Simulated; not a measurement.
# B2Cl (quartet): PBE, r2SCAN, PBE0, B3LYP, wB97M-V, B2PLYP over vertical spin and charge gaps, cc-pVTZ

Aim: run B2Cl (quartet) with these functionals over vertical spin and charge gaps, and hold them against the top wave-function level at the same points.

The runs use an electronic-structure code, Gaussian basis; cc-pVTZ, all electrons in the functionals, frozen cores in the correlation of double hybrids and RPA.

Plan: PBE, r2SCAN, PBE0, B3LYP, wB97M-V, B2PLYP, at charge 0, quartet; charge 0, doublet; charge 0, sextet; charge 1, triplet; charge 1, quintet.

10 further runs of the same task are left out: 5 for a known fault of the program, 5 set aside as unsound or not needed.

### 1 The geometry

The geometry is a PBE0/def2-TZVP stationary point (not a proven minimum).

3 atoms, charge 0, spin multiplicity 4.

Atoms are counted from 1 here; the program's logs count them from 0.

Bond lengths: B1–B2 1.516 Å, B2–Cl3 1.683 Å. Angles: B1–B2–Cl3 180.0°.

Geometry (Å):

| atom | x (Å) | y (Å) | z (Å) |
| --- | --- | --- | --- |
| B1 | 0.0000 | 0.0000 | -1.5720 |
| B2 | 0.0000 | 0.0000 | -0.0556 |
| Cl3 | 0.0000 | 0.0000 | 1.6276 |

No dispersion term is added; wB97M-V holds VV10 nonlocal correlation. B3LYP takes the VWN-RPA correlation.

The geometry shown and the zero of energy belong to the point charge 0, quartet. The yardstick, UCCSDT(Q), and other wave-function levels (R restricted, U unrestricted, valence and pair active spaces) come from earlier runs.

### 2 PBE, charge 0, quartet

Contents of in.yaml:

```yaml
crystal:
  periodic: [false, false, false]
  atoms:
    - {symbol: B, position_ang: [0.000000, 0.000000, -1.572000]}
    - {symbol: B, position_ang: [0.000000, 0.000000, -0.055600]}
    - {symbol: Cl, position_ang: [0.000000, 0.000000, 1.627600]}
basis:
  gaussian: {orbitals: cc-pVTZ}
magnetization: {spin_polarized: true, initial_magnetization: 3}
hamiltonian: {xc: {name: PBE}}
output: {orbitals: {seedname: orbitals}}
```

Started as:

```
dft run in.yaml --threads 2 --pin off --events-out ev --progress --plain --max-ram 24576MiB --backend cuda --devices 0, --max-vram 18GiB
```

Log, shortened:

```text
Functional definition: PBE
  name "PBE"
  cite "Perdew, Burke & Ernzerhof, Phys. Rev. Lett. 77, 3865 (1996) doi:10.1103/PhysRevLett.77.3865"
  parent pbe
[...]
697 factors; their error is unknown
[...]
mean field -13864.56895943 eV, -509.5135115168 hartree, gradient 3.4e-5 eV, S^2 3.752187; 0 other end points of the search recorded, 0 dependent functions left out
reference -13864.56899316 eV, -509.5135127561 hartree; 15, 12 occupied and 79, 82 virtual orbitals, 697 factors
Total energy: -13864.56899316 eV, -509.5135127561 hartree
```

It took 3.3 s on 1 × H100 (card shared with other runs) with 2 threads of AMD EPYC 7R13, shared host; peak host memory 0.76 GiB.

From the report: ⟨S²⟩ of the determinant 3.752 (pure quartet: 3.75).

### 3 PBE, charge 0, doublet

in.yaml: that of step 2 with these lines changed.

```diff
@@ -8,3 +8,3 @@
   gaussian: {orbitals: cc-pVTZ}
-magnetization: {spin_polarized: true, initial_magnetization: 3}
+magnetization: {spin_polarized: true, initial_magnetization: 1}
 hamiltonian: {xc: {name: PBE}}
```

Launched as before.

Log, shortened:

```text
Functional definition: PBE
  name "PBE"
  cite "Perdew, Burke & Ernzerhof, Phys. Rev. Lett. 77, 3865 (1996) doi:10.1103/PhysRevLett.77.3865"
  parent pbe
[...]
697 factors; their error is unknown
[...]
mean field -13863.99775425 eV, -509.4925201135 hartree, gradient 5.7e-6 eV, S^2 1.755045; 18 other end points of the search recorded, 0 dependent functions left out
reference -13863.99778518 eV, -509.4925212501 hartree; 14, 13 occupied and 80, 81 virtual orbitals, 697 factors
Total energy: -13863.99778518 eV, -509.4925212501 hartree
```

Wall time 4.9 s (1 × H100 (card shared with other runs) with 2 threads of AMD EPYC 7R13, shared host); peak host memory 0.77 GiB.

From the report: ⟨S²⟩ of the determinant 1.755 (pure doublet: 0.75). The determinant is far from a pure spin state, so its energy mixes those of several spin states (harmless only where they are near-degenerate, as at dissociation).

From charge 0, quartet: +13.2 kcal/mol.

### 4 PBE, charge 0, sextet

in.yaml: that of step 3 with these lines changed.

```diff
@@ -8,3 +8,3 @@
   gaussian: {orbitals: cc-pVTZ}
-magnetization: {spin_polarized: true, initial_magnetization: 1}
+magnetization: {spin_polarized: true, initial_magnetization: 5}
 hamiltonian: {xc: {name: PBE}}
```

The command is unchanged.

Log, shortened:

```text
Functional definition: PBE
  name "PBE"
  cite "Perdew, Burke & Ernzerhof, Phys. Rev. Lett. 77, 3865 (1996) doi:10.1103/PhysRevLett.77.3865"
  parent pbe
[...]
697 factors; their error is unknown
[...]
mean field -13855.59826416 eV, -509.1838445460 hartree, gradient 1.8e-5 eV, S^2 8.754517; 13 other end points of the search recorded, 0 dependent functions left out
reference -13855.59829608 eV, -509.1838457192 hartree; 16, 11 occupied and 78, 83 virtual orbitals, 697 factors
Total energy: -13855.59829608 eV, -509.1838457192 hartree
```

Wall time 8.5 s (1 × H100 (card shared with other runs) with 2 threads of AMD EPYC 7R13, shared host); peak host memory 0.77 GiB.

From the report: ⟨S²⟩ of the determinant 8.755 (pure sextet: 8.75).

From charge 0, quartet: +206.9 kcal/mol.

### 5 PBE, charge 1, triplet

in.yaml: that of step 4 with these lines changed.

```diff
@@ -8,3 +8,4 @@
   gaussian: {orbitals: cc-pVTZ}
-magnetization: {spin_polarized: true, initial_magnetization: 5}
+total_charge: 1
+magnetization: {spin_polarized: true, initial_magnetization: 2}
 hamiltonian: {xc: {name: PBE}}
```

Same command.

Log, shortened:

```text
Functional definition: PBE
  name "PBE"
  cite "Perdew, Burke & Ernzerhof, Phys. Rev. Lett. 77, 3865 (1996) doi:10.1103/PhysRevLett.77.3865"
  parent pbe
[...]
697 factors; their error is unknown
[...]
mean field -13855.51180288 eV, -509.1806671528 hartree, gradient 3.0e-5 eV, S^2 2.003745; 4 other end points of the search recorded, 0 dependent functions left out
reference -13855.51183692 eV, -509.1806684035 hartree; 14, 12 occupied and 80, 82 virtual orbitals, 697 factors
Total energy: -13855.51183692 eV, -509.1806684035 hartree
```

Run time: 3.3 s. Hardware: 1 × H100 (card shared with other runs) with 2 threads of AMD EPYC 7R13, shared host; peak host memory 0.76 GiB.

From the report: ⟨S²⟩ of the determinant 2.004 (pure triplet: 2.00).

From charge 0, quartet: +208.9 kcal/mol.

### 6 PBE, charge 1, quintet

in.yaml: that of step 5 with these lines changed.

```diff
@@ -9,3 +9,3 @@
 total_charge: 1
-magnetization: {spin_polarized: true, initial_magnetization: 2}
+magnetization: {spin_polarized: true, initial_magnetization: 4}
 hamiltonian: {xc: {name: PBE}}
```

Launched as before.

Log, shortened:

```text
Functional definition: PBE
  name "PBE"
  cite "Perdew, Burke & Ernzerhof, Phys. Rev. Lett. 77, 3865 (1996) doi:10.1103/PhysRevLett.77.3865"
  parent pbe
[...]
697 factors; their error is unknown
[...]
mean field -13851.35310155 eV, -509.0278376977 hartree, gradient 8.9e-6 eV, S^2 6.006159; 5 other end points of the search recorded, 0 dependent functions left out
reference -13851.35313551 eV, -509.0278389457 hartree; 15, 11 occupied and 79, 83 virtual orbitals, 697 factors
Total energy: -13851.35313551 eV, -509.0278389457 hartree
```

Wall time 3 s (1 × H100 (card shared with other runs) with 2 threads of AMD EPYC 7R13, shared host); peak host memory 0.76 GiB.

From the report: ⟨S²⟩ of the determinant 6.006 (pure quintet: 6.00).

From charge 0, quartet: +304.8 kcal/mol.

### 7 r2SCAN, charge 0, quartet

in.yaml: that of step 6 with these lines changed.

```diff
@@ -8,5 +8,3 @@
   gaussian: {orbitals: cc-pVTZ}
-total_charge: 1
-magnetization: {spin_polarized: true, initial_magnetization: 4}
-hamiltonian: {xc: {name: PBE}}
-output: {orbitals: {seedname: orbitals}}
+magnetization: {spin_polarized: true, initial_magnetization: 3}
+hamiltonian: {xc: {name: r2SCAN}}
```

The command is unchanged.

Log, shortened:

```text
Functional definition: r2SCAN
  name "r2SCAN"
  cite "Furness, Kaplan, Ning, Perdew & Sun, J. Phys. Chem. Lett. 11, 8208 (2020) doi:10.1021/acs.jpclett.0c02405"
  cite "Furness, Kaplan, Ning, Perdew & Sun, J. Phys. Chem. Lett. 11, 9248 (2020) doi:10.1021/acs.jpclett.0c03077"
  parent r2scan
[...]
697 factors; their error is unknown
[...]
mean field -13870.38099043 eV, -509.7270997163 hartree, gradient 3.5e-5 eV, S^2 3.753990; 0 other end points of the search recorded, 0 dependent functions left out
reference -13870.38100142 eV, -509.7271001203 hartree; 15, 12 occupied and 79, 82 virtual orbitals, 697 factors
Total energy: -13870.38100142 eV, -509.7271001203 hartree
```

It took 3.6 s on 1 × H100 (card shared with other runs) with 2 threads of AMD EPYC 7R13, shared host; peak host memory 0.78 GiB.

From the report: ⟨S²⟩ of the determinant 3.754 (pure quartet: 3.75).

### 8 r2SCAN, charge 0, doublet

in.yaml: that of step 7 with these lines changed.

```diff
@@ -8,3 +8,3 @@
   gaussian: {orbitals: cc-pVTZ}
-magnetization: {spin_polarized: true, initial_magnetization: 3}
+magnetization: {spin_polarized: true, initial_magnetization: 1}
 hamiltonian: {xc: {name: r2SCAN}}
```

Same command.

Log, shortened:

```text
Functional definition: r2SCAN
  name "r2SCAN"
  cite "Furness, Kaplan, Ning, Perdew & Sun, J. Phys. Chem. Lett. 11, 8208 (2020) doi:10.1021/acs.jpclett.0c02405"
  cite "Furness, Kaplan, Ning, Perdew & Sun, J. Phys. Chem. Lett. 11, 9248 (2020) doi:10.1021/acs.jpclett.0c03077"
  parent r2scan
[...]
697 factors; their error is unknown
[...]
mean field -13869.83381696 eV, -509.7069914624 hartree, gradient 5.5e-6 eV, S^2 1.760901; 14 other end points of the search recorded, 0 dependent functions left out
reference -13869.83382770 eV, -509.7069918568 hartree; 14, 13 occupied and 80, 81 virtual orbitals, 697 factors
Total energy: -13869.83382770 eV, -509.7069918568 hartree
```

It took 4.4 s on 1 × H100 (card shared with other runs) with 2 threads of AMD EPYC 7R13, shared host; peak host memory 0.78 GiB.

From the report: ⟨S²⟩ of the determinant 1.761 (pure doublet: 0.75). The determinant is far from a pure spin state, so its energy mixes those of several spin states (harmless only where they are near-degenerate, as at dissociation).

From charge 0, quartet: +12.6 kcal/mol.

### 9 r2SCAN, charge 0, sextet

in.yaml: that of step 8 with these lines changed.

```diff
@@ -8,3 +8,3 @@
   gaussian: {orbitals: cc-pVTZ}
-magnetization: {spin_polarized: true, initial_magnetization: 1}
+magnetization: {spin_polarized: true, initial_magnetization: 5}
 hamiltonian: {xc: {name: r2SCAN}}
```

Launched as before.

Log, shortened:

```text
Functional definition: r2SCAN
  name "r2SCAN"
  cite "Furness, Kaplan, Ning, Perdew & Sun, J. Phys. Chem. Lett. 11, 8208 (2020) doi:10.1021/acs.jpclett.0c02405"
  cite "Furness, Kaplan, Ning, Perdew & Sun, J. Phys. Chem. Lett. 11, 9248 (2020) doi:10.1021/acs.jpclett.0c03077"
  parent r2scan
[...]
697 factors; their error is unknown
[...]
mean field -13861.34995180 eV, -509.3952151682 hartree, gradient 1.8e-5 eV, S^2 8.759562; 13 other end points of the search recorded, 0 dependent functions left out
reference -13861.34996267 eV, -509.3952155678 hartree; 16, 11 occupied and 78, 83 virtual orbitals, 697 factors
Total energy: -13861.34996267 eV, -509.3952155678 hartree
```

It took 14 s on 1 × H100 (card shared with other runs) with 2 threads of AMD EPYC 7R13, shared host; peak host memory 0.79 GiB.

From the report: ⟨S²⟩ of the determinant 8.760 (pure sextet: 8.75).

From charge 0, quartet: +208.3 kcal/mol.

### 10 r2SCAN, charge 1, triplet

in.yaml: that of step 9 with these lines changed.

```diff
@@ -8,3 +8,4 @@
   gaussian: {orbitals: cc-pVTZ}
-magnetization: {spin_polarized: true, initial_magnetization: 5}
+total_charge: 1
+magnetization: {spin_polarized: true, initial_magnetization: 2}
 hamiltonian: {xc: {name: r2SCAN}}
```

Launched as before.

Log, shortened:

```text
Functional definition: r2SCAN
  name "r2SCAN"
  cite "Furness, Kaplan, Ning, Perdew & Sun, J. Phys. Chem. Lett. 11, 8208 (2020) doi:10.1021/acs.jpclett.0c02405"
  cite "Furness, Kaplan, Ning, Perdew & Sun, J. Phys. Chem. Lett. 11, 9248 (2020) doi:10.1021/acs.jpclett.0c03077"
  parent r2scan
[...]
697 factors; their error is unknown
[...]
mean field -13861.24724665 eV, -509.3914408235 hartree, gradient 4.1e-5 eV, S^2 2.004481; 4 other end points of the search recorded, 0 dependent functions left out
reference -13861.24725872 eV, -509.3914412672 hartree; 14, 12 occupied and 80, 82 virtual orbitals, 697 factors
Total energy: -13861.24725872 eV, -509.3914412672 hartree
```

Run time: 5.5 s. Hardware: 1 × H100 (card shared with other runs) with 2 threads of AMD EPYC 7R13, shared host; peak host memory 0.78 GiB.

From the report: ⟨S²⟩ of the determinant 2.004 (pure triplet: 2.00).

From charge 0, quartet: +210.6 kcal/mol.

### 11 r2SCAN, charge 1, quintet

in.yaml: that of step 10 with these lines changed.

```diff
@@ -9,3 +9,3 @@
 total_charge: 1
-magnetization: {spin_polarized: true, initial_magnetization: 2}
+magnetization: {spin_polarized: true, initial_magnetization: 4}
 hamiltonian: {xc: {name: r2SCAN}}
```

Same command.

Log, shortened:

```text
Functional definition: r2SCAN
  name "r2SCAN"
  cite "Furness, Kaplan, Ning, Perdew & Sun, J. Phys. Chem. Lett. 11, 8208 (2020) doi:10.1021/acs.jpclett.0c02405"
  cite "Furness, Kaplan, Ning, Perdew & Sun, J. Phys. Chem. Lett. 11, 9248 (2020) doi:10.1021/acs.jpclett.0c03077"
  parent r2scan
[...]
697 factors; their error is unknown
[...]
mean field -13857.16312004 eV, -509.2413519390 hartree, gradient 1.3e-5 eV, S^2 6.012793; 5 other end points of the search recorded, 0 dependent functions left out
reference -13857.16313202 eV, -509.2413523793 hartree; 15, 11 occupied and 79, 83 virtual orbitals, 697 factors
Total energy: -13857.16313202 eV, -509.2413523793 hartree
```

Wall time 3.4 s (1 × H100 (card shared with other runs) with 2 threads of AMD EPYC 7R13, shared host); peak host memory 0.78 GiB.

From the report: ⟨S²⟩ of the determinant 6.013 (pure quintet: 6.00).

From charge 0, quartet: +304.8 kcal/mol.

### 12 PBE0, charge 0, quartet

in.yaml: that of step 11 with these lines changed.

```diff
@@ -8,4 +8,4 @@
   gaussian: {orbitals: cc-pVTZ}
-total_charge: 1
-magnetization: {spin_polarized: true, initial_magnetization: 4}
-hamiltonian: {xc: {name: r2SCAN}}
+magnetization: {spin_polarized: true, initial_magnetization: 3}
+hamiltonian: {xc: {name: PBE0}}
+output: {orbitals: {seedname: orbitals}}
```

The command is unchanged.

Log, shortened:

```text
Functional definition: PBE0
  name "PBE0"
  cite "Adamo & Barone, J. Chem. Phys. 110, 6158 (1999) doi:10.1063/1.478522"
  cite "Perdew, Burke & Ernzerhof, Phys. Rev. Lett. 77, 3865 (1996) doi:10.1103/PhysRevLett.77.3865"
  parent pbe
[...]
723 factors; their error is unknown
[...]
mean field -13865.86868286 eV, -509.5612754719 hartree, gradient 4.4e-5 eV, S^2 3.752381; 0 other end points of the search recorded, 0 dependent functions left out
reference -13865.86870861 eV, -509.5612764182 hartree; 15, 12 occupied and 79, 82 virtual orbitals, 723 factors
Total energy: -13865.86870861 eV, -509.5612764182 hartree
```

Wall time 5 s (1 × H100 (card shared with other runs) with 2 threads of AMD EPYC 7R13, shared host); peak host memory 0.78 GiB.

From the report: ⟨S²⟩ of the determinant 3.752 (pure quartet: 3.75).

(Continued in part 2 of 3.)
